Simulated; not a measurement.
# B2+ (quartet): wave-function methods side by side at distance B1–B2 = 1.811 Å, cc-pVTZ

How much of the correlation energy of B2+ (quartet) does each wave-function method recover here?

Program: an electronic-structure code, Gaussian basis. Level of theory: cc-pVTZ, core rule «outside noble gas», up to 2 orbitals frozen. These are calculated values, not measurements.

To be run: UHF; CCSD(T) on ROHF; CCSD(T) on UHF; BCCD(T) on ROHF; CISD as a restricted active space (open shells left free, so some higher excitations enter); CCSDT(Q) on ROHF; CCSDT(Q) on UHF; CASSCF and MRCISD+Q, 5 electrons in 5 orbitals; CASSCF and NEVPT2, 5 electrons in 5 orbitals; CASSCF and MRCISD+Q, 5 electrons in 8 orbitals; CASSCF and NEVPT2, 5 electrons in 8 orbitals; Full CI.

29 further runs of the same task are left out: 8 for a known fault of the program, 15 that didn't finish, 6 set aside as unsound or not needed. Runs told in other sessions of the task aren't counted.

### Step 1. What is computed

The geometry derives from a PBE0/def2-TZVP stationary point (not a proven minimum). One bond is set to the value named and the two fragments are kept rigid.

2 atoms, charge 1, spin multiplicity 4.

Atoms are counted from 1 here; the program's logs count them from 0.

Bond lengths: B1–B2 1.811 Å.

In the tables R marks a restricted open-shell determinant and U an unrestricted one; 'pair' is the active space of 5 electrons in 5 orbitals; 'valence' is the active space of 5 electrons in 8 orbitals; energies count from the table's Hartree-Fock row.

### Step 2. UHF

Input file in.yaml:

```yaml
crystal:
  periodic: [false, false, false]
  atoms:
    - {symbol: B, position_ang: [0.000000, 0.000000, 0.000000]}
    - {symbol: B, position_ang: [0.000000, 0.000000, 1.811000]}
basis:
  gaussian: {orbitals: cc-pVTZ}
total_charge: 1
magnetization: {spin_polarized: true, initial_magnetization: 3}
hamiltonian: {xc: hf}
output: {orbitals: {seedname: orbitals}}
```

Started as:

```sh
$ dft run in.yaml --threads 1 --pin off --events-out ev --progress --plain --max-ram 2393MiB
```

The program printed:

```text
Functional definition: HF
  name "HF"
  cite "Fock, Z. Phys. 61, 126 (1930) doi:10.1007/BF01340294"
  parent pbe
  exchange = exact_x
  correlation = 0
506 factors; their error is unknown
mean field evaluation 1: about -1326.3828 eV, gradient 6.7e0 eV
mean field evaluation 2: about -1326.7538 eV, gradient 2.5e0 eV
mean field evaluation 4: about -1326.9350 eV, gradient 4.3e-1 eV
mean field evaluation 8: about -1326.9662 eV, gradient 7.1e-4 eV
mean field evaluation 16: about -1328.6187 eV, gradient 3.0e-1 eV
mean field evaluation 32: about -1327.3251 eV, gradient 6.0e0 eV
mean field evaluation 64: about -1325.0443 eV, gradient 1.2e1 eV
mean field -1328.62169730 eV, -48.8259468037 hartree, gradient 2.6e-5 eV, S^2 3.753507; 3 other end points of the search recorded, 0 dependent functions left out
reference -1328.62169730 eV, -48.8259468037 hartree; 6, 3 occupied and 54, 57 virtual orbitals, 506 factors
Total energy: -1328.62169730 eV, -48.8259468037 hartree
```

Wall time 0.45 s (1 thread of Arm Neoverse V1, shared host).

From the report: ⟨S²⟩ of the determinant 3.754 (pure quartet: 3.75).

### Step 3. CCSD(T) on ROHF

Input file in.yaml:

```yaml
crystal:
  periodic: [false, false, false]
  atoms:
    - {symbol: B, position_ang: [0.000000, 0.000000, 0.000000]}
    - {symbol: B, position_ang: [0.000000, 0.000000, 1.811000]}
basis:
  gaussian: {orbitals: cc-pVTZ}
total_charge: 1
magnetization: {spin_polarized: false, initial_magnetization: 3}
correlation: {method: ccsd_t, electrons: outside_noble_gas}
output: {forces: true}
```

The command is unchanged.

The program printed, shortened:

```text
Functional definition: HF
  name "HF"
  cite "Fock, Z. Phys. 61, 126 (1930) doi:10.1007/BF01340294"
  parent pbe
[...]
363 factors; integrals over basis functions are off by at most 6.9e-4 eV
[...]
mean field -1328.57993600 eV, -48.8244121043 hartree, gradient 1.8e-6 eV, S^2 3.750000; 13 other end points of the search recorded, 0 dependent functions left out
[...]
determinant -1328.57993600 eV, -48.8244121043 hartree, with singles and doubles -1331.10218977 eV, -48.9171032206 hartree
determinant -1326.46248981 eV, -48.7465973921 hartree, with singles and doubles -1330.21600619 eV, -48.8845365746 hartree
2 core orbitals not correlated: weight in the atoms' cores, before any rotation towards them, 1.000 or more for the frozen orbitals, at most 0.000 for the correlated occupied ones
reference -1328.57993600 eV, -48.8244121043 hartree; 4, 1 occupied and 54, 57 virtual orbitals, 363 factors
second order -1.90957613 eV of doubles, -0.02842375 eV of singles
cycle   1  -2.47852072 eV  change   -1.6e-1 eV  update   2.0e-2
[...]
cycle  11  -2.50411384 eV  change   -1.2e-7 eV  update   5.7e-7
perturbative correction -0.10855409 eV, -0.0039892892 hartree
[...]
Total energy: -1331.19260393 eV, -48.9204258797 hartree
Atom 0 at     0.000000     0.000000     0.000000 Å, force    -0.000000     0.000000     2.697033 eV/Å
Atom 1 at     0.000000     0.000000     1.811000 Å, force    -0.000000     0.000000    -2.697033 eV/Å
Dipole moment:     0.000000     0.000000    -0.000000 e Å
```

Run time: 3.9 s. Hardware: 1 thread of Arm Neoverse V1, shared host.

From the report: correlation -2.6127 eV; T1 0.025; largest double amplitude 0.10.

### Step 4. CCSD(T) on UHF

in.yaml, as its differences from that of step 3:

```diff
@@ -8,3 +8,3 @@
 total_charge: 1
-magnetization: {spin_polarized: false, initial_magnetization: 3}
+magnetization: {spin_polarized: true, initial_magnetization: 3}
 correlation: {method: ccsd_t, electrons: outside_noble_gas}
```

Same command.

The program printed, shortened:

```text
Functional definition: HF
  name "HF"
  cite "Fock, Z. Phys. 61, 126 (1930) doi:10.1007/BF01340294"
  parent pbe
[...]
363 factors; integrals over basis functions are off by at most 6.9e-4 eV
[...]
mean field -1328.62170209 eV, -48.8259469797 hartree, gradient 2.0e-6 eV, S^2 3.753507; 14 other end points of the search recorded, 0 dependent functions left out
determinant -1328.62170209 eV, -48.8259469797 hartree, with singles and doubles -1331.10433023 eV, -48.9171818809 hartree
determinant -1326.96620730 eV, -48.7651086685 hartree, with singles and doubles -1330.20954095 eV, -48.8842989817 hartree
determinant -1325.53597107 eV, -48.7125484563 hartree, with singles and doubles -1327.51912890 eV, -48.7854281623 hartree
2 core orbitals not correlated: weight in the atoms' cores, before any rotation towards them, 1.000 or more for the frozen orbitals, at most 0.000 for the correlated occupied ones
reference -1328.62170209 eV, -48.8259469797 hartree; 4, 1 occupied and 54, 57 virtual orbitals, 363 factors
second order -1.89691929 eV of doubles, -0.00000000 eV of singles
cycle   1  -2.44045248 eV  change   -1.5e-1 eV  update   1.9e-2
[...]
cycle  12  -2.46449021 eV  change   -1.7e-7 eV  update   1.7e-7
perturbative correction -0.10716269 eV, -0.0039381561 hartree
[...]
Total energy: -1331.19335499 eV, -48.9204534807 hartree
Atom 0 at     0.000000     0.000000     0.000000 Å, force    -0.000000     0.000000     2.696797 eV/Å
Atom 1 at     0.000000     0.000000     1.811000 Å, force     0.000000    -0.000000    -2.696797 eV/Å
Dipole moment:    -0.000000     0.000000    -0.000000 e Å
```

It took 3.8 s on 1 thread of Arm Neoverse V1, shared host.

From the report: ⟨S²⟩ of the determinant 3.754 (pure quartet: 3.75); correlation -2.5717 eV; T1 0.022; largest double amplitude 0.10.

### Step 5. BCCD(T) on ROHF

Input file in.yaml:

```yaml
crystal:
  periodic: [false, false, false]
  atoms:
    - {symbol: B, position_ang: [0.000000, 0.000000, 0.000000]}
    - {symbol: B, position_ang: [0.000000, 0.000000, 1.811000]}
basis:
  gaussian: {orbitals: cc-pVTZ}
total_charge: 1
magnetization: {spin_polarized: false, initial_magnetization: 3}
correlation: {method: bccd_t, electrons: outside_noble_gas}
```

Same command.

The program printed, shortened:

```text
Functional definition: HF
  name "HF"
  cite "Fock, Z. Phys. 61, 126 (1930) doi:10.1007/BF01340294"
  parent pbe
[...]
363 factors; integrals over basis functions are off by at most 6.9e-4 eV
[...]
mean field -1328.57993600 eV, -48.8244121043 hartree, gradient 1.8e-6 eV, S^2 3.750000; 13 other end points of the search recorded, 0 dependent functions left out
[...]
determinant -1328.57993600 eV, -48.8244121043 hartree, with singles and doubles -1331.10218977 eV, -48.9171032206 hartree
determinant -1326.46248981 eV, -48.7465973921 hartree, with singles and doubles -1330.21600619 eV, -48.8845365746 hartree
2 core orbitals not correlated: weight in the atoms' cores, before any rotation towards them, 1.000 or more for the frozen orbitals, at most 0.000 for the correlated occupied ones
reference -1328.57993600 eV, -48.8244121043 hartree; 4, 1 occupied and 54, 57 virtual orbitals, 363 factors
second order -1.90957613 eV of doubles, -0.02842375 eV of singles
cycle   1  -2.48148192 eV  change   -1.6e-1 eV  update   2.0e-2
[...]
cycle   9  -2.50206001 eV  change    8.5e-7 eV  update   4.3e-6
perturbative correction -0.11063007 eV, -0.0040655802 hartree
Total energy: -1331.19262609 eV, -48.9204266939 hartree
```

Run time: 2 s. Hardware: 1 thread of Arm Neoverse V1, shared host.

From the report: correlation -2.6127 eV; largest double amplitude 0.10.

### Step 6. CISD as a restricted active space (open shells left free, so some higher excitations enter)

in.yaml, as its differences from that of step 5:

```diff
@@ -9,2 +9,2 @@
 magnetization: {spin_polarized: false, initial_magnetization: 3}
-correlation: {method: bccd_t, electrons: outside_noble_gas}
+correlation: {active_space: {ras: {orbitals: [1, 3, 54], electrons: 5, max_holes: 2, max_particles: 2}, fixed_orbitals: true}}
```

Same command.

The program printed:

```text
Functional definition: HF
  name "HF"
  cite "Fock, Z. Phys. 61, 126 (1930) doi:10.1007/BF01340294"
  parent pbe
  exchange = exact_x
  correlation = 0
363 factors; integrals over basis functions are off by at most 6.9e-4 eV
mean field evaluation 1: about -1326.2098 eV, gradient 6.3e0 eV
mean field evaluation 2: about -1326.2171 eV, gradient 6.3e0 eV
mean field evaluation 4: about -1326.4619 eV, gradient 2.8e-1 eV
mean field evaluation 8: about -1326.4625 eV, gradient 2.9e-6 eV
mean field evaluation 16: about -1327.5930 eV, gradient 2.4e0 eV
mean field evaluation 32: about -1326.9338 eV, gradient 2.2e0 eV
mean field evaluation 64: about -1328.5222 eV, gradient 8.3e-1 eV
mean field -1328.57993600 eV, -48.8244121043 hartree, gradient 1.8e-6 eV, S^2 3.750000; 12 other end points of the search recorded, 0 dependent functions left out
reference -1328.57993600 eV, -48.8244121043 hartree; 6, 3 occupied and 54, 57 virtual orbitals, 363 factors
state -1331.08826604 eV, -48.9165915329 hartree
Total energy: -1331.08826604 eV, -48.9165915329 hartree
```

Run time: 2.6 s. Hardware: 1 thread of Arm Neoverse V1, shared host.

From the report: 6,282 determinants.

### Step 7. CCSDT(Q) on ROHF

in.yaml, as its differences from that of step 6:

```diff
@@ -9,2 +9,2 @@
 magnetization: {spin_polarized: false, initial_magnetization: 3}
-correlation: {active_space: {ras: {orbitals: [1, 3, 54], electrons: 5, max_holes: 2, max_particles: 2}, fixed_orbitals: true}}
+correlation: {method: ccsdt_q, electrons: outside_noble_gas}
```

Same command.

The program printed, shortened:

```text
Functional definition: HF
  name "HF"
  cite "Fock, Z. Phys. 61, 126 (1930) doi:10.1007/BF01340294"
  parent pbe
[...]
701 factors; integrals over basis functions are off by at most 1.3e-7 eV
[...]
mean field -1328.57994263 eV, -48.8244123479 hartree, gradient 1.4e-6 eV, S^2 3.750000; 13 other end points of the search recorded, 0 dependent functions left out
[...]
determinant -1328.57994263 eV, -48.8244123479 hartree, with singles and doubles -1331.10220119 eV, -48.9171036402 hartree
determinant -1326.46249836 eV, -48.7465977060 hartree, with singles and doubles -1330.21601816 eV, -48.8845370147 hartree
2 core orbitals not correlated: weight in the atoms' cores, before any rotation towards them, 1.000 or more for the frozen orbitals, at most 0.000 for the correlated occupied ones
reference -1328.57994263 eV, -48.8244123479 hartree; 4, 1 occupied and 54, 57 virtual orbitals, 701 factors
second order -1.90958040 eV of doubles, -0.02842391 eV of singles
cycle   1  -2.29242457 eV  change   -3.5e-1 eV  update   6.2e-2
[...]
cycle  16  -2.64479555 eV  change   -1.6e-7 eV  update   1.7e-7
perturbative correction -0.00380861 eV, -0.0001399639 hartree
Total energy: -1331.22854679 eV, -48.9217467555 hartree
```

Run time: 20 s. Hardware: 1 thread of Arm Neoverse V1, shared host; peak memory 0.36 GiB.

From the report: correlation -2.6486 eV; T1 0.027; largest double amplitude 0.12.

### Step 8. CCSDT(Q) on UHF

in.yaml, as its differences from that of step 7:

```diff
@@ -8,3 +8,3 @@
 total_charge: 1
-magnetization: {spin_polarized: false, initial_magnetization: 3}
+magnetization: {spin_polarized: true, initial_magnetization: 3}
 correlation: {method: ccsdt_q, electrons: outside_noble_gas}
```

The command is unchanged.

The program printed, shortened:

```text
Functional definition: HF
  name "HF"
  cite "Fock, Z. Phys. 61, 126 (1930) doi:10.1007/BF01340294"
  parent pbe
[...]
701 factors; integrals over basis functions are off by at most 1.3e-7 eV
[...]
mean field -1328.62170897 eV, -48.8259472325 hartree, gradient 1.6e-6 eV, S^2 3.753507; 13 other end points of the search recorded, 0 dependent functions left out
determinant -1328.62170897 eV, -48.8259472325 hartree, with singles and doubles -1331.10434096 eV, -48.9171822755 hartree
determinant -1326.96621650 eV, -48.7651090063 hartree, with singles and doubles -1330.20955121 eV, -48.8842993584 hartree
determinant -1325.53598171 eV, -48.7125488473 hartree, with singles and doubles -1327.51913904 eV, -48.7854285348 hartree
2 core orbitals not correlated: weight in the atoms' cores, before any rotation towards them, 1.000 or more for the frozen orbitals, at most 0.000 for the correlated occupied ones
reference -1328.62170897 eV, -48.8259472325 hartree; 4, 1 occupied and 54, 57 virtual orbitals, 701 factors
second order -1.89692350 eV of doubles, -0.00000000 eV of singles
cycle   1  -2.25235680 eV  change   -3.6e-1 eV  update   6.2e-2
[...]
cycle  16  -2.60362945 eV  change   -3.0e-7 eV  update   1.8e-7
perturbative correction -0.00378171 eV, -0.0001389753 hartree
Total energy: -1331.22912013 eV, -48.9217678254 hartree
```

Run time: 19 s. Hardware: 1 thread of Arm Neoverse V1, shared host; peak memory 0.35 GiB.

From the report: ⟨S²⟩ of the determinant 3.754 (pure quartet: 3.75); correlation -2.6074 eV; T1 0.023; largest double amplitude 0.12.

(Part 1 of 2 ends here.)
